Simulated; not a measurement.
# CHB+ (doublet): correlated methods under varied settings

What do other methods and options give for CHB+ (doublet) at this geometry, and how long do they take?

The runs use an electronic-structure code, Gaussian basis; the settings change from run to run.

10 further runs of the same task are left out: 2 that didn't finish, 8 set aside as unsound or not needed. Runs told in other sessions of the task aren't counted.

## (1) The geometry

The geometry is a PBE0/def2-TZVP stationary point (not a proven minimum) of the parent state, kept for this charge and spin.

3 atoms, charge 1, spin multiplicity 2.

Atoms are counted from 1 here; the program's logs count them from 0.

Bond lengths: B1–C2 1.383 Å, C2–H3 1.083 Å. Angles: B1–C2–H3 134.1°.

## (2) BCCD on UHF/def2-SVP

in.yaml reads:

```yaml
crystal:
  periodic: [false, false, false]
  atoms:
    - {symbol: B, position_ang: [0.000000, 0.084416, 0.783587]}
    - {symbol: C, position_ang: [0.000000, -0.120961, -0.584032]}
    - {symbol: H, position_ang: [0.000000, 0.535945, -1.445249]}
basis:
  gaussian: {orbitals: def2-SVP}
total_charge: 1
magnetization: {spin_polarized: true, initial_magnetization: 1}
correlation: {method: bccd, electrons: all}
output: {forces: true}
```

Run with:

```bash
dft run in.yaml --threads 1 --pin off --events-out ev --progress --plain --max-ram 2393MiB
```

Output:

```text
Functional definition: HF
  name "HF"
  cite "Fock, Z. Phys. 61, 126 (1930) doi:10.1007/BF01340294"
  parent pbe
  exchange = exact_x
  correlation = 0
345 factors; integrals over basis functions are off by at most 9.2e-4 eV
mean field evaluation 1: about -1695.5032 eV, gradient 2.5e1 eV
mean field evaluation 2: about -1695.5061 eV, gradient 2.5e1 eV
mean field evaluation 4: about -1700.1215 eV, gradient 2.2e0 eV
mean field evaluation 8: about -1700.3012 eV, gradient 4.4e-1 eV
mean field evaluation 16: about -1700.3215 eV, gradient 1.6e-2 eV
mean field evaluation 32: about -1702.9684 eV, gradient 1.2e0 eV
mean field evaluation 64: about -1700.3212 eV, gradient 8.0e-2 eV
mean field evaluation 96: about -1702.6154 eV, gradient 8.7e-7 eV
mean field evaluation 128: about -1702.4614 eV, gradient 6.9e-1 eV
mean field evaluation 160: about -1702.6137 eV, gradient 2.2e-1 eV
mean field evaluation 192: about -1702.3266 eV, gradient 2.3e0 eV
mean field evaluation 224: about -1701.9109 eV, gradient 4.1e0 eV
mean field evaluation 256: about -1701.0200 eV, gradient 1.7e0 eV
mean field evaluation 288: about -1700.2899 eV, gradient 3.0e0 eV
mean field evaluation 320: about -1700.0920 eV, gradient 6.3e-4 eV
mean field evaluation 352: about -1699.9870 eV, gradient 4.1e-1 eV
mean field evaluation 384: about -1700.0115 eV, gradient 1.1e-1 eV
mean field evaluation 416: about -1698.6838 eV, gradient 3.5e-2 eV
mean field evaluation 448: about -1702.4820 eV, gradient 1.4e0 eV
mean field evaluation 480: about -1700.7971 eV, gradient 6.3e-1 eV
mean field evaluation 512: about -1697.7402 eV, gradient 1.9e0 eV
mean field evaluation 544: about -1697.2664 eV, gradient 7.4e-2 eV
mean field evaluation 576: about -1696.5396 eV, gradient 7.8e-1 eV
mean field evaluation 608: about -1698.3019 eV, gradient 9.2e0 eV
mean field evaluation 640: about -1696.2214 eV, gradient 4.2e-4 eV
mean field evaluation 672: about -1695.2349 eV, gradient 2.5e0 eV
mean field evaluation 704: about -1695.1795 eV, gradient 3.5e0 eV
mean field evaluation 736: about -1696.3800 eV, gradient 8.7e-2 eV
mean field evaluation 768: about -1702.9846 eV, gradient 1.4e-1 eV
mean field evaluation 800: about -1700.0741 eV, gradient 9.3e-4 eV
mean field evaluation 832: about -1699.8137 eV, gradient 4.2e0 eV
mean field evaluation 864: about -1702.3883 eV, gradient 1.3e-6 eV
mean field -1702.98543732 eV, -62.5835604965 hartree, gradient 1.3e-6 eV, S^2 1.749089; 16 other end points of the search recorded, 0 dependent functions left out
determinant -1702.98543732 eV, -62.5835604965 hartree, with singles and doubles -1706.69101994 eV, -62.7197381462 hartree
determinant -1702.61536538 eV, -62.5699606036 hartree, with singles and doubles -1706.50847176 eV, -62.7130296241 hartree
determinant -1702.38832747 eV, -62.5616171142 hartree, with singles and doubles -1706.34730334 eV, -62.7071067939 hartree
determinant -1701.33392920 eV, -62.5228686926 hartree, with singles and doubles -1705.64581880 eV, -62.6813277125 hartree
determinant -1700.84297182 eV, -62.5048263414 hartree, with singles and doubles -1705.32990355 eV, -62.6697180412 hartree
determinant -1700.09196431 eV, -62.4772273247 hartree, with singles and doubles -1705.19380086 eV, -62.6647163599 hartree
determinant -1700.07411099 eV, -62.4765712272 hartree, with singles and doubles -1705.29206261 eV, -62.6683274126 hartree
determinant -1702.98543732 eV, -62.5835604965 hartree, with singles and doubles -1706.71730470 eV, -62.7207040934 hartree
determinant -1702.61536538 eV, -62.5699606036 hartree, with singles and doubles -1706.54702513 eV, -62.7144464344 hartree
determinant -1702.38832747 eV, -62.5616171142 hartree, with singles and doubles -1706.42114231 eV, -62.7098203261 hartree
reference -1702.98543732 eV, -62.5835604965 hartree; 6, 5 occupied and 27, 28 virtual orbitals, 345 factors
second order -3.00526725 eV of doubles, -0.00000000 eV of singles
cycle   1  -3.72762992 eV  change    4.2e-3 eV  update   7.0e-3
cycle   2  -3.72618479 eV  change    1.4e-3 eV  update   1.8e-3
cycle   3  -3.72560497 eV  change    5.8e-4 eV  update   1.2e-3
cycle   4  -3.72564871 eV  change   -4.4e-5 eV  update   6.4e-4
cycle   5  -3.72581963 eV  change   -1.7e-4 eV  update   3.9e-4
cycle   6  -3.72585175 eV  change   -3.2e-5 eV  update   2.7e-4
cycle   7  -3.72595787 eV  change   -1.1e-4 eV  update   1.9e-4
cycle   8  -3.72607140 eV  change   -1.1e-4 eV  update   1.2e-4
cycle   9  -3.72615048 eV  change   -7.9e-5 eV  update   7.1e-5
cycle  10  -3.72619828 eV  change   -4.8e-5 eV  update   5.0e-5
cycle  11  -3.72623223 eV  change   -3.4e-5 eV  update   4.1e-5
cycle  12  -3.72629387 eV  change   -6.2e-5 eV  update   3.6e-5
cycle  13  -3.72635828 eV  change   -6.4e-5 eV  update   2.6e-5
cycle  14  -3.72639432 eV  change   -3.6e-5 eV  update   1.4e-5
cycle  15  -3.72640056 eV  change   -6.2e-6 eV  update   7.1e-6
cycle  16  -3.72640156 eV  change   -1.0e-6 eV  update   5.1e-6
cycle  17  -3.72640105 eV  change    5.2e-7 eV  update   3.8e-6
cycle  18  -3.72640045 eV  change    5.9e-7 eV  update   2.7e-6
cycle  19  -3.72640097 eV  change   -5.2e-7 eV  update   1.7e-6
cycle  20  -3.72639992 eV  change    1.1e-6 eV  update   1.0e-6
WARN: the results are in doubt because among natural orbitals the method converges to other amplitudes
the calculation of the forces begins
Total energy: -1706.71183724 eV, -62.7205031676 hartree
Atom 0 at     0.000000     0.084416     0.783587 Å, force    -0.000000     0.049686     3.972561 eV/Å
Atom 1 at     0.000000    -0.120961    -0.584032 Å, force     0.000000     0.141332    -3.084439 eV/Å
Atom 2 at     0.000000     0.535945    -1.445249 Å, force     0.000000    -0.191019    -0.888122 eV/Å
Dipole moment:    -0.000000     0.083527     0.172955 e Å
In doubt: among natural orbitals the method converges to other amplitudes
```

Run time: 6 s. Hardware: 1 thread of Arm Neoverse V1, shared host.

From the report: ⟨S²⟩ of the determinant 1.749 (pure doublet: 0.75); correlation -3.7264 eV; largest double amplitude 0.16. The determinant of BCCD (⟨S²⟩ 1.75) is far from a pure spin state, so its energy mixes those of several spin states; that is harmless only where they are near-degenerate. Mind the lines of doubt at the end of the log.

## (3) CASCI(5,3)/6-31G*

in.yaml reads:

```yaml
crystal:
  periodic: [false, false, false]
  atoms:
    - {symbol: B, position_ang: [0.000000, 0.084416, 0.783587]}
    - {symbol: C, position_ang: [0.000000, -0.120961, -0.584032]}
    - {symbol: H, position_ang: [0.000000, 0.535945, -1.445249]}
basis:
  gaussian: {orbitals: "6-31G*", fitting: {mean_field: def2-universal-jkfit}}
total_charge: 1
magnetization: {spin_polarized: false, initial_magnetization: 1}
correlation: {active_space: {window: {electrons: 5, orbitals: 3}, fixed_orbitals: true, states: [{multiplicity: 2, weights: [1, 1]}]}}
accuracy: high
```

Launched as before.

Output:

```text
Functional definition: HF
  name "HF"
  cite "Fock, Z. Phys. 61, 126 (1930) doi:10.1007/BF01340294"
  parent pbe
  exchange = exact_x
  correlation = 0
168 factors; integrals over basis functions are off by at most 8.7e-2 eV
mean field evaluation 1: about -1697.4041 eV, gradient 3.3e1 eV
mean field evaluation 2: about -1696.2992 eV, gradient 3.8e1 eV
mean field evaluation 4: about -1702.5909 eV, gradient 2.9e0 eV
mean field evaluation 8: about -1702.7094 eV, gradient 6.2e-4 eV
mean field evaluation 16: about -1701.7692 eV, gradient 1.0e-8 eV
mean field evaluation 32: about -1700.4496 eV, gradient 3.7e0 eV
mean field evaluation 64: about -1701.6346 eV, gradient 1.3e0 eV
mean field evaluation 96: about -1701.7692 eV, gradient 6.3e-7 eV
mean field -1702.70942360 eV, -62.5734171796 hartree, gradient 2.2e-8 eV, S^2 0.750000; 11 other end points of the search recorded, 0 dependent functions left out
reference -1702.70942360 eV, -62.5734171796 hartree; 6, 5 occupied and 26, 27 virtual orbitals, 168 factors
state -1702.70942360 eV, -62.5734171796 hartree
state -1697.24241591 eV, -62.3725083526 hartree
Total energy: -1699.97591976 eV, -62.4729627661 hartree
```

It took 0.3 s on 1 thread of Arm Neoverse V1, shared host.

From the report: 3 determinants; active occupations (of the averaged states) 2.00, 1.50, 1.50.

## (4) CCSD on UHF/def2-mTZVP

in.yaml reads:

```yaml
crystal:
  periodic: [false, false, false]
  atoms:
    - {symbol: B, position_ang: [0.000000, 0.084416, 0.783587]}
    - {symbol: C, position_ang: [0.000000, -0.120961, -0.584032]}
    - {symbol: H, position_ang: [0.000000, 0.535945, -1.445249]}
basis:
  gaussian: {orbitals: def2-mTZVP}
total_charge: 1
magnetization: {spin_polarized: true, initial_magnetization: 1}
correlation: {method: ccsd, electrons: valence, diis_vectors: 12}
```

Launched as before.

Output:

```text
Functional definition: HF
  name "HF"
  cite "Fock, Z. Phys. 61, 126 (1930) doi:10.1007/BF01340294"
  parent pbe
  exchange = exact_x
  correlation = 0
385 factors; integrals over basis functions are off by at most 1.3e-3 eV
mean field evaluation 1: about -1697.0743 eV, gradient 2.7e1 eV
mean field evaluation 2: about -1697.0813 eV, gradient 2.7e1 eV
mean field evaluation 4: about -1701.9672 eV, gradient 2.3e0 eV
mean field evaluation 8: about -1702.1763 eV, gradient 6.5e-1 eV
mean field evaluation 16: about -1702.2008 eV, gradient 1.7e-2 eV
mean field evaluation 32: about -1704.8226 eV, gradient 3.3e-2 eV
mean field evaluation 64: about -1702.2008 eV, gradient 2.2e-2 eV
mean field evaluation 96: about -1704.4455 eV, gradient 1.2e-6 eV
mean field evaluation 128: about -1704.1949 eV, gradient 6.0e0 eV
mean field evaluation 160: about -1704.4441 eV, gradient 2.6e-1 eV
mean field evaluation 192: about -1704.4455 eV, gradient 3.0e-3 eV
mean field evaluation 224: about -1704.1601 eV, gradient 2.4e0 eV
mean field evaluation 256: about -1702.9499 eV, gradient 1.3e0 eV
mean field evaluation 288: about -1700.7638 eV, gradient 4.4e0 eV
mean field evaluation 320: about -1702.6481 eV, gradient 1.6e-3 eV
mean field evaluation 352: about -1701.7572 eV, gradient 1.3e-1 eV
mean field evaluation 384: about -1701.7713 eV, gradient 2.5e-1 eV
mean field evaluation 416: about -1701.7605 eV, gradient 1.6e-1 eV
mean field evaluation 448: about -1704.1950 eV, gradient 2.1e-3 eV
mean field evaluation 480: about -1703.1718 eV, gradient 3.6e-4 eV
mean field evaluation 512: about -1700.7244 eV, gradient 1.4e-2 eV
mean field evaluation 544: about -1698.7120 eV, gradient 5.4e0 eV
mean field evaluation 576: about -1698.0317 eV, gradient 4.9e0 eV
mean field evaluation 608: about -1698.0720 eV, gradient 8.1e0 eV
mean field evaluation 640: about -1697.1387 eV, gradient 9.3e-2 eV
mean field evaluation 672: about -1695.8164 eV, gradient 9.5e0 eV
mean field evaluation 704: about -1697.0505 eV, gradient 7.0e0 eV
mean field evaluation 736: about -1695.8694 eV, gradient 5.8e-2 eV
mean field -1704.82209104 eV, -62.6510562757 hartree, gradient 1.6e-6 eV, S^2 1.746107; 16 other end points of the search recorded, 0 dependent functions left out
determinant -1704.82209104 eV, -62.6510562757 hartree, with singles and doubles -1708.44347428 eV, -62.7841396551 hartree
determinant -1704.44548205 eV, -62.6372161508 hartree, with singles and doubles -1708.26325898 eV, -62.7775168649 hartree
determinant -1704.19500030 eV, -62.6280111162 hartree, with singles and doubles -1708.09991300 eV, -62.7715140112 hartree
determinant -1703.17178709 eV, -62.5904087243 hartree, with singles and doubles -1707.40469699 eV, -62.7459652940 hartree
determinant -1702.64813785 eV, -62.5711649696 hartree, with singles and doubles -1707.06745894 eV, -62.7335720241 hartree
determinant -1701.83517249 eV, -62.5412890438 hartree, with singles and doubles -1706.89130732 eV, -62.7270985715 hartree
determinant -1701.82949243 eV, -62.5410803055 hartree, with singles and doubles -1706.97491519 eV, -62.7301711042 hartree
determinant -1704.82209104 eV, -62.6510562757 hartree, with singles and doubles -1708.47899051 eV, -62.7854448527 hartree
determinant -1704.44548205 eV, -62.6372161508 hartree, with singles and doubles -1708.31148663 eV, -62.7792891987 hartree
determinant -1704.19500030 eV, -62.6280111162 hartree, with singles and doubles -1708.17037273 eV, -62.7741033585 hartree
determinant -1702.20087714 eV, -62.5547284418 hartree, with singles and doubles -1707.92834219 eV, -62.7652089001 hartree
2 core orbitals not correlated: weight in the atoms' cores, before any rotation towards them, 1.000 or more for the frozen orbitals, at most 0.000 for the correlated occupied ones
reference -1704.82209104 eV, -62.6510562757 hartree; 4, 3 occupied and 35, 36 virtual orbitals, 385 factors
second order -2.94404725 eV of doubles, -0.00000000 eV of singles
cycle   1  -3.65689800 eV  change    1.5e-6 eV  update   5.4e-6
cycle   2  -3.65689479 eV  change    3.2e-6 eV  update   4.7e-6
cycle   3  -3.65689063 eV  change    4.2e-6 eV  update   3.6e-6
cycle   4  -3.65688502 eV  change    5.6e-6 eV  update   2.8e-6
cycle   5  -3.65688047 eV  change    4.5e-6 eV  update   2.0e-6
cycle   6  -3.65687871 eV  change    1.8e-6 eV  update   1.3e-6
WARN: the results are in doubt because among natural orbitals full CI differs from the method by +0.255 eV
Total energy: -1708.47896975 eV, -62.7854440897 hartree
In doubt: among natural orbitals full CI differs from the method by +0.255 eV
```

Run time: 3.9 s. Hardware: 1 thread of Arm Neoverse V1, shared host.

From the report: ⟨S²⟩ of the determinant 1.746 (pure doublet: 0.75); correlation -3.6569 eV; T1 0.026; largest double amplitude 0.16. The determinant of CCSD (⟨S²⟩ 1.75) is far from a pure spin state, so its energy mixes those of several spin states; that is harmless only where they are near-degenerate. The program marks this result as in doubt; its last lines say why.

(Continued in part 2 of 2.)
